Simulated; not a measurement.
# BH₃F (doublet): PBE0, B3LYP, r2SCANh over a scan of the distance B1–H4 along a hydrogen transfer, cc-pVDZ, part 2 of 3

Gaussian basis; cc-pVDZ, all electrons in the functionals. Earlier steps stand in the parts before.

## 11. B3LYP, 1.110 Å

in.yaml

```yaml
crystal:
  periodic: [false, false, false]
  atoms:
    - {symbol: B, position_ang: [-1.552226, 0.000000, 0.000000]}
    - {symbol: H, position_ang: [-2.148959, 1.033571, 0.000000]}
    - {symbol: H, position_ang: [-2.148959, -1.033571, 0.000000]}
    - {symbol: H, position_ang: [-0.442226, 0.000000, 0.000000]}
    - {symbol: F, position_ang: [1.134774, 0.000000, 0.000000]}
basis:
  gaussian: {orbitals: cc-pVDZ}
magnetization: {spin_polarized: true, initial_magnetization: 1}
hamiltonian: {xc: {name: B3LYP}}
```

Launch:

```bash
dft run in.yaml --threads 1 --pin off --events-out ev --progress --plain --max-ram 2393MiB
```

Standard output, shortened:

```text
Functional definition: B3LYP
  name "B3LYP"
  cite "Stephens, Devlin, Chabalowski & Frisch, J. Phys. Chem. 98, 11623 (1994) doi:10.1021/j100096a001"
  cite "Becke, Phys. Rev. A 38, 3098 (1988) doi:10.1103/PhysRevA.38.3098"
  cite "Lee, Yang & Parr, Phys. Rev. B 37, 785 (1988) doi:10.1103/PhysRevB.37.785"
  cite "Vosko, Wilk & Nusair, Can. J. Phys. 58, 1200 (1980) doi:10.1139/p80-159"
[...]
386 factors; integrals over basis functions are off by at most 1.1e-3 eV
[...]
mean field -3437.98112263 eV, -126.3434759095 hartree, gradient 1.6e-5 eV, S^2 0.753042; 2 other end points of the search recorded, 0 dependent functions left out
reference -3437.98128961 eV, -126.3434820457 hartree; 9, 8 occupied and 34, 35 virtual orbitals, 386 factors
Total energy: -3437.98128961 eV, -126.3434820457 hartree
```

Wall time 0.48 s (1 thread of AMD EPYC 9R45, shared host).

From the report: ⟨S²⟩ of the determinant 0.753 (pure doublet: 0.75).

## 12. B3LYP, 1.194 Å

in.yaml

```yaml
crystal:
  periodic: [false, false, false]
  atoms:
    - {symbol: B, position_ang: [-1.554788, 0.000000, 0.000000]}
    - {symbol: H, position_ang: [-2.151522, 1.033571, 0.000000]}
    - {symbol: H, position_ang: [-2.151522, -1.033571, 0.000000]}
    - {symbol: H, position_ang: [-0.361323, 0.000000, 0.000000]}
    - {symbol: F, position_ang: [1.132212, 0.000000, 0.000000]}
basis:
  gaussian: {orbitals: cc-pVDZ}
magnetization: {spin_polarized: true, initial_magnetization: 1}
hamiltonian: {xc: {name: B3LYP}}
```

Same command.

Standard output, shortened:

```text
Functional definition: B3LYP
  name "B3LYP"
  cite "Stephens, Devlin, Chabalowski & Frisch, J. Phys. Chem. 98, 11623 (1994) doi:10.1021/j100096a001"
  cite "Becke, Phys. Rev. A 38, 3098 (1988) doi:10.1103/PhysRevA.38.3098"
  cite "Lee, Yang & Parr, Phys. Rev. B 37, 785 (1988) doi:10.1103/PhysRevB.37.785"
  cite "Vosko, Wilk & Nusair, Can. J. Phys. 58, 1200 (1980) doi:10.1139/p80-159"
[...]
386 factors; integrals over basis functions are off by at most 1.2e-3 eV
[...]
mean field -3438.21325916 eV, -126.3520067693 hartree, gradient 2.7e-5 eV, S^2 0.753919; 3 other end points of the search recorded, 0 dependent functions left out
reference -3438.21342522 eV, -126.3520128720 hartree; 9, 8 occupied and 34, 35 virtual orbitals, 386 factors
Total energy: -3438.21342522 eV, -126.3520128720 hartree
```

It took 0.51 s on 1 thread of AMD EPYC 9R45, shared host.

From the report: ⟨S²⟩ of the determinant 0.754 (pure doublet: 0.75).

## 13. B3LYP, 1.278 Å

in.yaml

```yaml
crystal:
  periodic: [false, false, false]
  atoms:
    - {symbol: B, position_ang: [-1.557383, 0.000000, 0.000000]}
    - {symbol: H, position_ang: [-2.154117, 1.033571, 0.000000]}
    - {symbol: H, position_ang: [-2.154117, -1.033571, 0.000000]}
    - {symbol: H, position_ang: [-0.279383, 0.000000, 0.000000]}
    - {symbol: F, position_ang: [1.129617, 0.000000, 0.000000]}
basis:
  gaussian: {orbitals: cc-pVDZ}
magnetization: {spin_polarized: true, initial_magnetization: 1}
hamiltonian: {xc: {name: B3LYP}}
```

The command is unchanged.

Standard output, shortened:

```text
Functional definition: B3LYP
  name "B3LYP"
  cite "Stephens, Devlin, Chabalowski & Frisch, J. Phys. Chem. 98, 11623 (1994) doi:10.1021/j100096a001"
  cite "Becke, Phys. Rev. A 38, 3098 (1988) doi:10.1103/PhysRevA.38.3098"
  cite "Lee, Yang & Parr, Phys. Rev. B 37, 785 (1988) doi:10.1103/PhysRevB.37.785"
  cite "Vosko, Wilk & Nusair, Can. J. Phys. 58, 1200 (1980) doi:10.1139/p80-159"
[...]
386 factors; integrals over basis functions are off by at most 1.2e-3 eV
[...]
mean field -3438.31865265 eV, -126.3558799089 hartree, gradient 2.9e-5 eV, S^2 0.755013; 1 other end points of the search recorded, 0 dependent functions left out
reference -3438.31881806 eV, -126.3558859876 hartree; 9, 8 occupied and 34, 35 virtual orbitals, 386 factors
Total energy: -3438.31881806 eV, -126.3558859876 hartree
```

It took 0.42 s on 1 thread of AMD EPYC 9R45, shared host.

From the report: ⟨S²⟩ of the determinant 0.755 (pure doublet: 0.75).

From 1.194 Å: -2.4 kcal/mol.

## 14. B3LYP, 1.363 Å

in.yaml

```yaml
crystal:
  periodic: [false, false, false]
  atoms:
    - {symbol: B, position_ang: [-1.559993, 0.000000, 0.000000]}
    - {symbol: H, position_ang: [-2.156726, 1.033571, 0.000000]}
    - {symbol: H, position_ang: [-2.156726, -1.033571, 0.000000]}
    - {symbol: H, position_ang: [-0.196993, 0.000000, 0.000000]}
    - {symbol: F, position_ang: [1.127007, 0.000000, 0.000000]}
basis:
  gaussian: {orbitals: cc-pVDZ}
magnetization: {spin_polarized: true, initial_magnetization: 1}
hamiltonian: {xc: {name: B3LYP}}
```

Launched as before.

Standard output, shortened:

```text
Functional definition: B3LYP
  name "B3LYP"
  cite "Stephens, Devlin, Chabalowski & Frisch, J. Phys. Chem. 98, 11623 (1994) doi:10.1021/j100096a001"
  cite "Becke, Phys. Rev. A 38, 3098 (1988) doi:10.1103/PhysRevA.38.3098"
  cite "Lee, Yang & Parr, Phys. Rev. B 37, 785 (1988) doi:10.1103/PhysRevB.37.785"
  cite "Vosko, Wilk & Nusair, Can. J. Phys. 58, 1200 (1980) doi:10.1139/p80-159"
[...]
386 factors; integrals over basis functions are off by at most 1.2e-3 eV
[...]
mean field -3438.37778659 eV, -126.3580530410 hartree, gradient 3.5e-5 eV, S^2 0.755978; 0 other end points of the search recorded, 0 dependent functions left out
reference -3438.37795173 eV, -126.3580591099 hartree; 9, 8 occupied and 34, 35 virtual orbitals, 386 factors
Total energy: -3438.37795173 eV, -126.3580591099 hartree
```

It took 0.39 s on 1 thread of AMD EPYC 9R45, shared host.

From the report: ⟨S²⟩ of the determinant 0.756 (pure doublet: 0.75).

From 1.194 Å: -3.8 kcal/mol.

## 15. B3LYP, 1.448 Å

in.yaml

```yaml
crystal:
  periodic: [false, false, false]
  atoms:
    - {symbol: B, position_ang: [-1.562602, 0.000000, 0.000000]}
    - {symbol: H, position_ang: [-2.159335, 1.033571, 0.000000]}
    - {symbol: H, position_ang: [-2.159335, -1.033571, 0.000000]}
    - {symbol: H, position_ang: [-0.114602, 0.000000, 0.000000]}
    - {symbol: F, position_ang: [1.124398, 0.000000, 0.000000]}
basis:
  gaussian: {orbitals: cc-pVDZ}
magnetization: {spin_polarized: true, initial_magnetization: 1}
hamiltonian: {xc: {name: B3LYP}}
```

Same command.

Standard output, shortened:

```text
Functional definition: B3LYP
  name "B3LYP"
  cite "Stephens, Devlin, Chabalowski & Frisch, J. Phys. Chem. 98, 11623 (1994) doi:10.1021/j100096a001"
  cite "Becke, Phys. Rev. A 38, 3098 (1988) doi:10.1103/PhysRevA.38.3098"
  cite "Lee, Yang & Parr, Phys. Rev. B 37, 785 (1988) doi:10.1103/PhysRevB.37.785"
  cite "Vosko, Wilk & Nusair, Can. J. Phys. 58, 1200 (1980) doi:10.1139/p80-159"
[...]
386 factors; integrals over basis functions are off by at most 1.2e-3 eV
[...]
mean field -3438.45570245 eV, -126.3609163959 hartree, gradient 3.3e-5 eV, S^2 0.756085; 0 other end points of the search recorded, 0 dependent functions left out
reference -3438.45586770 eV, -126.3609224687 hartree; 9, 8 occupied and 34, 35 virtual orbitals, 386 factors
Total energy: -3438.45586770 eV, -126.3609224687 hartree
```

Wall time 0.42 s (1 thread of AMD EPYC 9R45, shared host).

From the report: ⟨S²⟩ of the determinant 0.756 (pure doublet: 0.75).

From 1.194 Å: -5.6 kcal/mol.

## 16. B3LYP, 1.533 Å

in.yaml

```yaml
crystal:
  periodic: [false, false, false]
  atoms:
    - {symbol: B, position_ang: [-1.565212, 0.000000, 0.000000]}
    - {symbol: H, position_ang: [-2.161945, 1.033571, 0.000000]}
    - {symbol: H, position_ang: [-2.161945, -1.033571, 0.000000]}
    - {symbol: H, position_ang: [-0.032212, 0.000000, 0.000000]}
    - {symbol: F, position_ang: [1.121788, 0.000000, 0.000000]}
basis:
  gaussian: {orbitals: cc-pVDZ}
magnetization: {spin_polarized: true, initial_magnetization: 1}
hamiltonian: {xc: {name: B3LYP}}
```

Same command.

Standard output, shortened:

```text
Functional definition: B3LYP
  name "B3LYP"
  cite "Stephens, Devlin, Chabalowski & Frisch, J. Phys. Chem. 98, 11623 (1994) doi:10.1021/j100096a001"
  cite "Becke, Phys. Rev. A 38, 3098 (1988) doi:10.1103/PhysRevA.38.3098"
  cite "Lee, Yang & Parr, Phys. Rev. B 37, 785 (1988) doi:10.1103/PhysRevB.37.785"
  cite "Vosko, Wilk & Nusair, Can. J. Phys. 58, 1200 (1980) doi:10.1139/p80-159"
[...]
387 factors; integrals over basis functions are off by at most 1.6e-3 eV
[...]
mean field -3438.58749064 eV, -126.3657595229 hartree, gradient 2.4e-5 eV, S^2 0.754962; 0 other end points of the search recorded, 0 dependent functions left out
reference -3438.58765629 eV, -126.3657656102 hartree; 9, 8 occupied and 34, 35 virtual orbitals, 387 factors
Total energy: -3438.58765629 eV, -126.3657656102 hartree
```

Run time: 0.42 s. Hardware: 1 thread of AMD EPYC 9R45, shared host.

From the report: ⟨S²⟩ of the determinant 0.755 (pure doublet: 0.75).

From 1.194 Å: -8.6 kcal/mol.

## 17. B3LYP, 1.617 Å

in.yaml

```yaml
crystal:
  periodic: [false, false, false]
  atoms:
    - {symbol: B, position_ang: [-1.567790, 0.000000, 0.000000]}
    - {symbol: H, position_ang: [-2.164524, 1.033571, 0.000000]}
    - {symbol: H, position_ang: [-2.164524, -1.033571, 0.000000]}
    - {symbol: H, position_ang: [0.049210, 0.000000, 0.000000]}
    - {symbol: F, position_ang: [1.119210, 0.000000, 0.000000]}
basis:
  gaussian: {orbitals: cc-pVDZ}
magnetization: {spin_polarized: true, initial_magnetization: 1}
hamiltonian: {xc: {name: B3LYP}}
```

Launched as before.

Standard output, shortened:

```text
Functional definition: B3LYP
  name "B3LYP"
  cite "Stephens, Devlin, Chabalowski & Frisch, J. Phys. Chem. 98, 11623 (1994) doi:10.1021/j100096a001"
  cite "Becke, Phys. Rev. A 38, 3098 (1988) doi:10.1103/PhysRevA.38.3098"
  cite "Lee, Yang & Parr, Phys. Rev. B 37, 785 (1988) doi:10.1103/PhysRevB.37.785"
  cite "Vosko, Wilk & Nusair, Can. J. Phys. 58, 1200 (1980) doi:10.1139/p80-159"
[...]
388 factors; integrals over basis functions are off by at most 1.7e-3 eV
[...]
mean field -3438.75537887 eV, -126.3719293015 hartree, gradient 1.4e-5 eV, S^2 0.753375; 0 other end points of the search recorded, 0 dependent functions left out
reference -3438.75554515 eV, -126.3719354122 hartree; 9, 8 occupied and 34, 35 virtual orbitals, 388 factors
Total energy: -3438.75554515 eV, -126.3719354122 hartree
```

Wall time 0.42 s (1 thread of AMD EPYC 9R45, shared host).

From the report: ⟨S²⟩ of the determinant 0.753 (pure doublet: 0.75).

From 1.194 Å: -12.5 kcal/mol.

## 18. B3LYP, 1.702 Å

in.yaml

```yaml
crystal:
  periodic: [false, false, false]
  atoms:
    - {symbol: B, position_ang: [-1.570400, 0.000000, 0.000000]}
    - {symbol: H, position_ang: [-2.167133, 1.033571, 0.000000]}
    - {symbol: H, position_ang: [-2.167133, -1.033571, 0.000000]}
    - {symbol: H, position_ang: [0.131600, 0.000000, 0.000000]}
    - {symbol: F, position_ang: [1.116600, 0.000000, 0.000000]}
basis:
  gaussian: {orbitals: cc-pVDZ}
magnetization: {spin_polarized: true, initial_magnetization: 1}
hamiltonian: {xc: {name: B3LYP}}
```

Same command.

Standard output, shortened:

```text
Functional definition: B3LYP
  name "B3LYP"
  cite "Stephens, Devlin, Chabalowski & Frisch, J. Phys. Chem. 98, 11623 (1994) doi:10.1021/j100096a001"
  cite "Becke, Phys. Rev. A 38, 3098 (1988) doi:10.1103/PhysRevA.38.3098"
  cite "Lee, Yang & Parr, Phys. Rev. B 37, 785 (1988) doi:10.1103/PhysRevB.37.785"
  cite "Vosko, Wilk & Nusair, Can. J. Phys. 58, 1200 (1980) doi:10.1139/p80-159"
[...]
388 factors; integrals over basis functions are off by at most 1.7e-3 eV
[...]
mean field -3438.88451717 eV, -126.3766750463 hartree, gradient 5.3e-5 eV, S^2 0.752198; 0 other end points of the search recorded, 0 dependent functions left out
reference -3438.88468442 eV, -126.3766811925 hartree; 9, 8 occupied and 34, 35 virtual orbitals, 388 factors
Total energy: -3438.88468442 eV, -126.3766811925 hartree
```

Run time: 0.42 s. Hardware: 1 thread of AMD EPYC 9R45, shared host.

From the report: ⟨S²⟩ of the determinant 0.752 (pure doublet: 0.75).

From 1.194 Å: -15.5 kcal/mol.

## 19. B3LYP, 1.787 Å

in.yaml

```yaml
crystal:
  periodic: [false, false, false]
  atoms:
    - {symbol: B, position_ang: [-1.573009, 0.000000, 0.000000]}
    - {symbol: H, position_ang: [-2.169742, 1.033571, 0.000000]}
    - {symbol: H, position_ang: [-2.169742, -1.033571, 0.000000]}
    - {symbol: H, position_ang: [0.213991, 0.000000, 0.000000]}
    - {symbol: F, position_ang: [1.113991, 0.000000, 0.000000]}
basis:
  gaussian: {orbitals: cc-pVDZ}
magnetization: {spin_polarized: true, initial_magnetization: 1}
hamiltonian: {xc: {name: B3LYP}}
```

Same command.

Standard output, shortened:

```text
Functional definition: B3LYP
  name "B3LYP"
  cite "Stephens, Devlin, Chabalowski & Frisch, J. Phys. Chem. 98, 11623 (1994) doi:10.1021/j100096a001"
  cite "Becke, Phys. Rev. A 38, 3098 (1988) doi:10.1103/PhysRevA.38.3098"
  cite "Lee, Yang & Parr, Phys. Rev. B 37, 785 (1988) doi:10.1103/PhysRevB.37.785"
  cite "Vosko, Wilk & Nusair, Can. J. Phys. 58, 1200 (1980) doi:10.1139/p80-159"
[...]
390 factors; integrals over basis functions are off by at most 1.2e-3 eV
[...]
mean field -3438.81923991 eV, -126.3742761511 hartree, gradient 5.1e-5 eV, S^2 0.751604; 0 other end points of the search recorded, 0 dependent functions left out
reference -3438.81940865 eV, -126.3742823525 hartree; 9, 8 occupied and 34, 35 virtual orbitals, 390 factors
Total energy: -3438.81940865 eV, -126.3742823525 hartree
```

Run time: 0.39 s. Hardware: 1 thread of AMD EPYC 9R45, shared host.

From the report: ⟨S²⟩ of the determinant 0.752 (pure doublet: 0.75).

From 1.194 Å: -14.0 kcal/mol.

## 20. r2SCANh, 1.110 Å

in.yaml

```yaml
crystal:
  periodic: [false, false, false]
  atoms:
    - {symbol: B, position_ang: [-1.552226, 0.000000, 0.000000]}
    - {symbol: H, position_ang: [-2.148959, 1.033571, 0.000000]}
    - {symbol: H, position_ang: [-2.148959, -1.033571, 0.000000]}
    - {symbol: H, position_ang: [-0.442226, 0.000000, 0.000000]}
    - {symbol: F, position_ang: [1.134774, 0.000000, 0.000000]}
basis:
  gaussian: {orbitals: cc-pVDZ}
magnetization: {spin_polarized: true, initial_magnetization: 1}
hamiltonian: {xc: {name: r2SCANh}}
```

Launched as before.

Standard output, shortened:

```text
Functional definition: r2SCANh
  name "r2SCANh"
  cite "Bursch, Neugebauer, Ehlert & Grimme, J. Chem. Phys. 156, 134105 (2022) doi:10.1063/5.0086040"
  cite "Furness, Kaplan, Ning, Perdew & Sun, J. Phys. Chem. Lett. 11, 8208 (2020) doi:10.1021/acs.jpclett.0c02405"
  cite "Furness, Kaplan, Ning, Perdew & Sun, J. Phys. Chem. Lett. 11, 9248 (2020) doi:10.1021/acs.jpclett.0c03077"
  parent r2scan
[...]
386 factors; integrals over basis functions are off by at most 1.1e-3 eV
[...]
mean field -3435.85363415 eV, -126.2652921498 hartree, gradient 5.3e-6 eV, S^2 0.754440; 2 other end points of the search recorded, 0 dependent functions left out
reference -3435.85364120 eV, -126.2652924089 hartree; 9, 8 occupied and 34, 35 virtual orbitals, 386 factors
Total energy: -3435.85364120 eV, -126.2652924089 hartree
```

It took 0.84 s on 1 thread of AMD EPYC 9R45, shared host.

From the report: ⟨S²⟩ of the determinant 0.754 (pure doublet: 0.75).

## 21. r2SCANh, 1.194 Å

in.yaml

```yaml
crystal:
  periodic: [false, false, false]
  atoms:
    - {symbol: B, position_ang: [-1.554788, 0.000000, 0.000000]}
    - {symbol: H, position_ang: [-2.151522, 1.033571, 0.000000]}
    - {symbol: H, position_ang: [-2.151522, -1.033571, 0.000000]}
    - {symbol: H, position_ang: [-0.361323, 0.000000, 0.000000]}
    - {symbol: F, position_ang: [1.132212, 0.000000, 0.000000]}
basis:
  gaussian: {orbitals: cc-pVDZ}
magnetization: {spin_polarized: true, initial_magnetization: 1}
hamiltonian: {xc: {name: r2SCANh}}
```

Launched as before.

Standard output, shortened:

```text
Functional definition: r2SCANh
  name "r2SCANh"
  cite "Bursch, Neugebauer, Ehlert & Grimme, J. Chem. Phys. 156, 134105 (2022) doi:10.1063/5.0086040"
  cite "Furness, Kaplan, Ning, Perdew & Sun, J. Phys. Chem. Lett. 11, 8208 (2020) doi:10.1021/acs.jpclett.0c02405"
  cite "Furness, Kaplan, Ning, Perdew & Sun, J. Phys. Chem. Lett. 11, 9248 (2020) doi:10.1021/acs.jpclett.0c03077"
  parent r2scan
[...]
386 factors; integrals over basis functions are off by at most 1.2e-3 eV
[...]
mean field -3436.08556550 eV, -126.2738154696 hartree, gradient 3.6e-5 eV, S^2 0.755823; 1 other end points of the search recorded, 0 dependent functions left out
reference -3436.08557255 eV, -126.2738157288 hartree; 9, 8 occupied and 34, 35 virtual orbitals, 386 factors
Total energy: -3436.08557255 eV, -126.2738157288 hartree
```

Wall time 0.72 s (1 thread of AMD EPYC 9R45, shared host).

From the report: ⟨S²⟩ of the determinant 0.756 (pure doublet: 0.75).

## 22. r2SCANh, 1.278 Å

in.yaml

```yaml
crystal:
  periodic: [false, false, false]
  atoms:
    - {symbol: B, position_ang: [-1.557383, 0.000000, 0.000000]}
    - {symbol: H, position_ang: [-2.154117, 1.033571, 0.000000]}
    - {symbol: H, position_ang: [-2.154117, -1.033571, 0.000000]}
    - {symbol: H, position_ang: [-0.279383, 0.000000, 0.000000]}
    - {symbol: F, position_ang: [1.129617, 0.000000, 0.000000]}
basis:
  gaussian: {orbitals: cc-pVDZ}
magnetization: {spin_polarized: true, initial_magnetization: 1}
hamiltonian: {xc: {name: r2SCANh}}
```

The command is unchanged.

Standard output, shortened:

```text
Functional definition: r2SCANh
  name "r2SCANh"
  cite "Bursch, Neugebauer, Ehlert & Grimme, J. Chem. Phys. 156, 134105 (2022) doi:10.1063/5.0086040"
  cite "Furness, Kaplan, Ning, Perdew & Sun, J. Phys. Chem. Lett. 11, 8208 (2020) doi:10.1021/acs.jpclett.0c02405"
  cite "Furness, Kaplan, Ning, Perdew & Sun, J. Phys. Chem. Lett. 11, 9248 (2020) doi:10.1021/acs.jpclett.0c03077"
  parent r2scan
[...]
386 factors; integrals over basis functions are off by at most 1.2e-3 eV
[...]
mean field -3436.19727830 eV, -126.2779208392 hartree, gradient 1.4e-5 eV, S^2 0.757468; 1 other end points of the search recorded, 0 dependent functions left out
reference -3436.19728536 eV, -126.2779210987 hartree; 9, 8 occupied and 34, 35 virtual orbitals, 386 factors
Total energy: -3436.19728536 eV, -126.2779210987 hartree
```

Wall time 0.63 s (1 thread of AMD EPYC 9R45, shared host).

From the report: ⟨S²⟩ of the determinant 0.757 (pure doublet: 0.75).

From 1.194 Å: -2.6 kcal/mol.

## 23. r2SCANh, 1.363 Å

in.yaml

```yaml
crystal:
  periodic: [false, false, false]
  atoms:
    - {symbol: B, position_ang: [-1.559993, 0.000000, 0.000000]}
    - {symbol: H, position_ang: [-2.156726, 1.033571, 0.000000]}
    - {symbol: H, position_ang: [-2.156726, -1.033571, 0.000000]}
    - {symbol: H, position_ang: [-0.196993, 0.000000, 0.000000]}
    - {symbol: F, position_ang: [1.127007, 0.000000, 0.000000]}
basis:
  gaussian: {orbitals: cc-pVDZ}
magnetization: {spin_polarized: true, initial_magnetization: 1}
hamiltonian: {xc: {name: r2SCANh}}
```

The command is unchanged.

Standard output, shortened:

```text
Functional definition: r2SCANh
  name "r2SCANh"
  cite "Bursch, Neugebauer, Ehlert & Grimme, J. Chem. Phys. 156, 134105 (2022) doi:10.1063/5.0086040"
  cite "Furness, Kaplan, Ning, Perdew & Sun, J. Phys. Chem. Lett. 11, 8208 (2020) doi:10.1021/acs.jpclett.0c02405"
  cite "Furness, Kaplan, Ning, Perdew & Sun, J. Phys. Chem. Lett. 11, 9248 (2020) doi:10.1021/acs.jpclett.0c03077"
  parent r2scan
[...]
386 factors; integrals over basis functions are off by at most 1.2e-3 eV
[...]
mean field -3436.27030401 eV, -126.2806044849 hartree, gradient 1.7e-5 eV, S^2 0.758810; 0 other end points of the search recorded, 0 dependent functions left out
reference -3436.27031109 eV, -126.2806047450 hartree; 9, 8 occupied and 34, 35 virtual orbitals, 386 factors
Total energy: -3436.27031109 eV, -126.2806047450 hartree
```

It took 0.69 s on 1 thread of AMD EPYC 9R45, shared host.

From the report: ⟨S²⟩ of the determinant 0.759 (pure doublet: 0.75).

From 1.194 Å: -4.3 kcal/mol.

## 24. r2SCANh, 1.448 Å

in.yaml

```yaml
crystal:
  periodic: [false, false, false]
  atoms:
    - {symbol: B, position_ang: [-1.562602, 0.000000, 0.000000]}
    - {symbol: H, position_ang: [-2.159335, 1.033571, 0.000000]}
    - {symbol: H, position_ang: [-2.159335, -1.033571, 0.000000]}
    - {symbol: H, position_ang: [-0.114602, 0.000000, 0.000000]}
    - {symbol: F, position_ang: [1.124398, 0.000000, 0.000000]}
basis:
  gaussian: {orbitals: cc-pVDZ}
magnetization: {spin_polarized: true, initial_magnetization: 1}
hamiltonian: {xc: {name: r2SCANh}}
```

Launched as before.

Standard output, shortened:

```text
Functional definition: r2SCANh
  name "r2SCANh"
  cite "Bursch, Neugebauer, Ehlert & Grimme, J. Chem. Phys. 156, 134105 (2022) doi:10.1063/5.0086040"
  cite "Furness, Kaplan, Ning, Perdew & Sun, J. Phys. Chem. Lett. 11, 8208 (2020) doi:10.1021/acs.jpclett.0c02405"
  cite "Furness, Kaplan, Ning, Perdew & Sun, J. Phys. Chem. Lett. 11, 9248 (2020) doi:10.1021/acs.jpclett.0c03077"
  parent r2scan
[...]
386 factors; integrals over basis functions are off by at most 1.2e-3 eV
[...]
mean field -3436.36848889 eV, -126.2842127125 hartree, gradient 4.4e-5 eV, S^2 0.758866; 0 other end points of the search recorded, 0 dependent functions left out
reference -3436.36849600 eV, -126.2842129737 hartree; 9, 8 occupied and 34, 35 virtual orbitals, 386 factors
Total energy: -3436.36849600 eV, -126.2842129737 hartree
```

Wall time 0.66 s (1 thread of AMD EPYC 9R45, shared host).

From the report: ⟨S²⟩ of the determinant 0.759 (pure doublet: 0.75).

From 1.194 Å: -6.5 kcal/mol.

(Part 2 of 3 ends here.)
